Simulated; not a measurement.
# AlH+ (doublet): one geometry, many settings at distance Al1–H2 = 1.424 Å, part 2 of 2

Gaussian basis; the settings change from run to run. The steps go on from the part before.

### 7 CCSD(T) on UHF/aug-cc-pVDZ

in.yaml

```yaml
crystal:
  periodic: [false, false, false]
  atoms:
    - {symbol: Al, position_ang: [0.000000, 0.000000, 0.000000]}
    - {symbol: H, position_ang: [0.000000, 0.000000, 1.424000]}
basis:
  gaussian: {orbitals: aug-cc-pVDZ}
total_charge: 1
magnetization: {spin_polarized: true, initial_magnetization: 1}
correlation: {method: ccsd_t, electrons: valence, diis_vectors: 2}
accuracy: high
```

Started as:

```
$ dft run in.yaml --threads 1 --pin off --events-out ev --progress --plain --max-ram 2393MiB
```

Standard output:

```text
Functional definition: HF
  name "HF"
  cite "Fock, Z. Phys. 61, 126 (1930) doi:10.1007/BF01340294"
  parent pbe
  exchange = exact_x
  correlation = 0
615 factors; integrals over basis functions are off by at most 3.3e-9 eV
mean field evaluation 1: about -6589.5131 eV, gradient 6.0e0 eV
mean field evaluation 2: about -6589.5145 eV, gradient 6.0e0 eV
mean field evaluation 4: about -6590.0537 eV, gradient 6.7e-1 eV
mean field evaluation 8: about -6590.0673 eV, gradient 4.0e-3 eV
mean field evaluation 16: about -6590.0656 eV, gradient 1.9e-1 eV
mean field -6590.06734689 eV, -242.1805080901 hartree, gradient 1.4e-8 eV, S^2 0.762158; 0 other end points of the search recorded, 0 dependent functions left out
5 core orbitals not correlated: weight in the atoms' cores, before any rotation towards them, 1.000 or more for the frozen orbitals, at most 0.000 for the correlated occupied ones
reference -6590.06734689 eV, -242.1805080901 hartree; 2, 1 occupied and 29, 30 virtual orbitals, 615 factors
second order -0.77820570 eV of doubles, -0.00000000 eV of singles
cycle   1  -0.98066093 eV  change   -2.0e-1 eV  update   4.0e-2
cycle   2  -1.08693049 eV  change   -1.1e-1 eV  update   1.9e-2
cycle   3  -1.09475582 eV  change   -7.8e-3 eV  update   7.1e-3
cycle   4  -1.09640728 eV  change   -1.7e-3 eV  update   2.3e-3
cycle   5  -1.09689935 eV  change   -4.9e-4 eV  update   1.1e-3
cycle   6  -1.09704541 eV  change   -1.5e-4 eV  update   2.2e-4
cycle   7  -1.09716210 eV  change   -1.2e-4 eV  update   7.9e-5
cycle   8  -1.09720797 eV  change   -4.6e-5 eV  update   2.9e-5
cycle   9  -1.09722609 eV  change   -1.8e-5 eV  update   1.5e-5
cycle  10  -1.09723568 eV  change   -9.6e-6 eV  update   8.5e-6
cycle  11  -1.09723981 eV  change   -4.1e-6 eV  update   3.8e-6
cycle  12  -1.09724069 eV  change   -8.8e-7 eV  update   1.4e-6
cycle  13  -1.09724068 eV  change    1.8e-8 eV  update   4.8e-7
cycle  14  -1.09724059 eV  change    8.4e-8 eV  update   1.8e-7
cycle  15  -1.09724050 eV  change    9.5e-8 eV  update   9.6e-8
cycle  16  -1.09724043 eV  change    6.4e-8 eV  update   5.6e-8
cycle  17  -1.09724035 eV  change    7.9e-8 eV  update   3.5e-8
cycle  18  -1.09724035 eV  change    9.5e-9 eV  update   1.9e-8
cycle  19  -1.09724034 eV  change   4.5e-10 eV  update   1.1e-8
cycle  20  -1.09724035 eV  change   -2.7e-9 eV  update   3.4e-8
cycle  21  -1.09724035 eV  change   -5.4e-9 eV  update   1.2e-8
cycle  22  -1.09724036 eV  change   -4.7e-9 eV  update   4.2e-9
cycle  23  -1.09724036 eV  change   -2.2e-9 eV  update   1.4e-9
cycle  24  -1.09724036 eV  change  -6.9e-10 eV  update  4.3e-10
cycle  25  -1.09724036 eV  change  -1.7e-10 eV  update  1.7e-10
perturbative correction -0.01200912 eV, -0.0004413271 hartree
Total energy: -6591.17659637 eV, -242.2212722567 hartree
```

Wall time 0.48 s (1 thread of Arm Neoverse V2, shared host).

From the report: ⟨S²⟩ of the determinant 0.762 (pure doublet: 0.75); correlation -1.1092 eV; T1 0.018; largest double amplitude 0.04.

### 8 CCSD(T)/pcseg-2

in.yaml

```yaml
crystal:
  periodic: [false, false, false]
  atoms:
    - {symbol: Al, position_ang: [0.000000, 0.000000, 0.000000]}
    - {symbol: H, position_ang: [0.000000, 0.000000, 1.424000]}
basis:
  gaussian: {orbitals: pcseg-2}
total_charge: 1
magnetization: {spin_polarized: false, initial_magnetization: 1}
hamiltonian: {xc: {name: B3LYP}}
correlation: {method: ccsd_t, electrons: valence, diis_vectors: 2}
output: {forces: true}
```

The command is unchanged.

Standard output:

```text
Functional definition: B3LYP
  name "B3LYP"
  cite "Stephens, Devlin, Chabalowski & Frisch, J. Phys. Chem. 98, 11623 (1994) doi:10.1021/j100096a001"
  cite "Becke, Phys. Rev. A 38, 3098 (1988) doi:10.1103/PhysRevA.38.3098"
  cite "Lee, Yang & Parr, Phys. Rev. B 37, 785 (1988) doi:10.1103/PhysRevB.37.785"
  cite "Vosko, Wilk & Nusair, Can. J. Phys. 58, 1200 (1980) doi:10.1139/p80-159"
  parameter a0 = 0.2
  parameter ax = 0.72
  parameter ac = 0.81
  exchange = (1 - a0 - ax)*slater_x + ax*b88_x + a0*exact_x
  correlation = (1 - ac)*vwn_rpa_c + ac*lyp_c
297 factors; integrals over basis functions are off by at most 1.2e-3 eV
mean field evaluation 1: about -6602.9084 eV, gradient 1.6e1 eV
mean field evaluation 2: about -6602.9033 eV, gradient 1.6e1 eV
mean field evaluation 4: about -6604.1258 eV, gradient 2.0e0 eV
mean field evaluation 8: about -6604.1461 eV, gradient 9.2e-2 eV
mean field evaluation 16: about -6604.1462 eV, gradient 1.9e-6 eV
mean field -6604.14618691 eV, -242.6978959178 hartree, gradient 1.9e-6 eV, S^2 0.750000; 0 other end points of the search recorded, 0 dependent functions left out
5 core orbitals not correlated: weight in the atoms' cores, before any rotation towards them, 1.000 or more for the frozen orbitals, at most 0.000 for the correlated occupied ones
reference -6589.82092645 eV, -242.1714523059 hartree; 2, 1 occupied and 41, 42 virtual orbitals, 297 factors
second order -0.98944709 eV of doubles, -0.12153559 eV of singles
cycle   1  -1.29777856 eV  change   -1.9e-1 eV  update   3.6e-2
cycle   2  -1.38387018 eV  change   -8.6e-2 eV  update   1.4e-2
cycle   3  -1.38549726 eV  change   -1.6e-3 eV  update   3.4e-3
cycle   4  -1.38651345 eV  change   -1.0e-3 eV  update   1.3e-3
cycle   5  -1.38653840 eV  change   -2.5e-5 eV  update   5.9e-4
cycle   6  -1.38658926 eV  change   -5.1e-5 eV  update   2.1e-4
cycle   7  -1.38658716 eV  change    2.1e-6 eV  update   5.7e-5
cycle   8  -1.38660220 eV  change   -1.5e-5 eV  update   1.6e-5
cycle   9  -1.38660458 eV  change   -2.4e-6 eV  update   5.8e-6
cycle  10  -1.38660494 eV  change   -3.6e-7 eV  update   2.0e-6
cycle  11  -1.38660415 eV  change    7.9e-7 eV  update   1.1e-6
perturbative correction -0.01631098 eV, -0.0005994176 hartree
the calculation of the forces begins
Total energy: -6591.22384158 eV, -242.2230084862 hartree
Atom 0 at     0.000000     0.000000     0.000000 Å, force     0.000000     0.000000    -2.997917 eV/Å
Atom 1 at     0.000000     0.000000     1.424000 Å, force     0.000000     0.000000     2.997917 eV/Å
Dipole moment:    -0.000000     0.000000    -0.152423 e Å
```

Run time: 1.8 s. Hardware: 1 thread of Arm Neoverse V2, shared host.

From the report: correlation -1.4029 eV; T1 0.033; largest double amplitude 0.05. The orbitals are Kohn-Sham ones, so correlation energy and T1 don't compare with those on Hartree-Fock orbitals.

### 9 CASSCF(1,3)/6-31G*

in.yaml

```yaml
crystal:
  periodic: [false, false, false]
  atoms:
    - {symbol: Al, position_ang: [0.000000, 0.000000, 0.000000]}
    - {symbol: H, position_ang: [0.000000, 0.000000, 1.424000]}
basis:
  gaussian: {orbitals: "6-31G*"}
total_charge: 1
magnetization: {spin_polarized: false, initial_magnetization: 1}
correlation: {active_space: {window: {electrons: 1, orbitals: 3}}}
scf: {lower_state_search: off}
output: {forces: true}
```

The command is unchanged.

Standard output:

```text
Functional definition: HF
  name "HF"
  cite "Fock, Z. Phys. 61, 126 (1930) doi:10.1007/BF01340294"
  parent pbe
  exchange = exact_x
  correlation = 0
these checks for a lower state are left out or cut short: stability, starts, cluster_reference, orbital_swaps, neighbouring_geometries, increment
197 factors; integrals over basis functions are off by at most 4.8e-4 eV
mean field evaluation 1: about -6589.1435 eV, gradient 5.2e0 eV
mean field evaluation 2: about -6589.1464 eV, gradient 5.2e0 eV
mean field evaluation 4: about -6589.5481 eV, gradient 8.7e-1 eV
mean field evaluation 8: about -6589.5739 eV, gradient 1.6e-3 eV
mean field -6589.57394947 eV, -242.1623760693 hartree, gradient 1.5e-6 eV, S^2 0.750000; 0 other end points of the search recorded, 0 dependent functions left out
reference -6589.57394947 eV, -242.1623760693 hartree; 7, 6 occupied and 14, 15 virtual orbitals, 197 factors
state -6589.57394947 eV, -242.1623760693 hartree
the calculation of the forces begins
Total energy: -6589.57394947 eV, -242.1623760693 hartree
Atom 0 at     0.000000     0.000000     0.000000 Å, force     0.000000    -0.000000    -2.984845 eV/Å
Atom 1 at     0.000000     0.000000     1.424000 Å, force    -0.000000     0.000000     2.984845 eV/Å
Dipole moment:    -0.000000     0.000000    -0.185663 e Å
Checks for a lower state left out: stability, starts, cluster_reference, orbital_swaps, neighbouring_geometries, increment
```

Wall time 0.09 s (1 thread of Arm Neoverse V2, shared host).

From the report: 3 determinants; active occupations 1.00, 0.00, 0.00. 

### 10 NEVPT4(SD)(3,5)/6-31++G**

in.yaml

```yaml
crystal:
  periodic: [false, false, false]
  atoms:
    - {symbol: Al, position_ang: [0.000000, 0.000000, 0.000000]}
    - {symbol: H, position_ang: [0.000000, 0.000000, 1.424000]}
basis:
  gaussian: {orbitals: "6-31++G**"}
total_charge: 1
magnetization: {spin_polarized: false, initial_magnetization: 1}
correlation: {method: fic_nevpt4_sd, electrons: outside_noble_gas, active_space: {window: {electrons: 3, orbitals: 5}, states: [{multiplicity: 2, weights: [0.5, 1, 0.5]}], root: 0}}
scf: {lower_state_search: light}
```

The command is unchanged.

Standard output:

```text
Functional definition: HF
  name "HF"
  cite "Fock, Z. Phys. 61, 126 (1930) doi:10.1007/BF01340294"
  parent pbe
  exchange = exact_x
  correlation = 0
416 factors; integrals over basis functions are off by at most 2.1e-7 eV
mean field evaluation 1: about -6589.1563 eV, gradient 5.7e0 eV
mean field evaluation 2: about -6589.1587 eV, gradient 5.7e0 eV
mean field evaluation 4: about -6589.5951 eV, gradient 9.4e-1 eV
mean field evaluation 8: about -6589.6252 eV, gradient 1.8e-3 eV
mean field -6589.62520316 eV, -242.1642596076 hartree, gradient 2.4e-6 eV, S^2 0.750000; 0 other end points of the search recorded, 0 dependent functions left out
reference -6589.62520316 eV, -242.1642596076 hartree; 7, 6 occupied and 22, 23 virtual orbitals, 416 factors
state -6590.21603182 eV, -242.1859721606 hartree
state -6586.80022018 eV, -242.0604433981 hartree
state -6586.77638812 eV, -242.0595675861 hartree
state -6590.21603182 eV, -242.1859721606 hartree; corrected -6590.70684198 eV, -242.2040091013 hartree
state -6586.80022018 eV, -242.0604433981 hartree; corrected -6587.28619159 eV, -242.0783025180 hartree
state -6586.77638812 eV, -242.0595675861 hartree; corrected -6587.28704414 eV, -242.0783338485 hartree
Total energy: -6590.70684198 eV, -242.2040091013 hartree
```

It took 0.54 s on 1 thread of Arm Neoverse V2, shared host.

From the report: 24 determinants; active occupations (of the averaged states) 1.91, 0.50, 0.32, 0.25, 0.02.

### 11 The runs in one table

```tsv
level	correlated	functions	energy (eV)	time
BCCD on ROHF/def2-mTZVP	all	25	-6592.9026	0.33 s
CCSD on UHF/6-31G	valence	15	-6590.0449	0.21 s
FCI/def2-SVP	outside noble gas	23	-6588.9376	0.27 s
CCSD(T) on UHF/x2c-TZVPPall	valence	56	-6603.2450	1.4 s
CASCI(1,8)/aug-cc-pVDZ		36	-6590.0053	0.15 s
CCSD(T) on UHF/aug-cc-pVDZ	valence	36	-6591.1766	0.48 s
CCSD(T)/pcseg-2 (on B3LYP orbitals)	valence	48	-6591.2238	1.8 s
CASSCF(1,3)/6-31G*		21	-6589.5739	0.09 s
NEVPT4(SD)(3,5)/6-31++G** (lowest root of an average)	outside noble gas	29	-6590.7068	0.54 s
```

### 12 Summary of results

This closing draws on all 2 parts.

```
quantity                                       value
    runs                                           9
quickest                  CASSCF(1,3)/6-31G*, 0.09 s
 slowest  CCSD(T)/pcseg-2 (on B3LYP orbitals), 1.8 s
```

Total energies in different bases, with other cores or another treatment of relativity can't be set against each other. CCSD(T)/pcseg-2 (on B3LYP orbitals) took 20 times as long as CASSCF(1,3)/6-31G*; the jobs differ in more than the method.
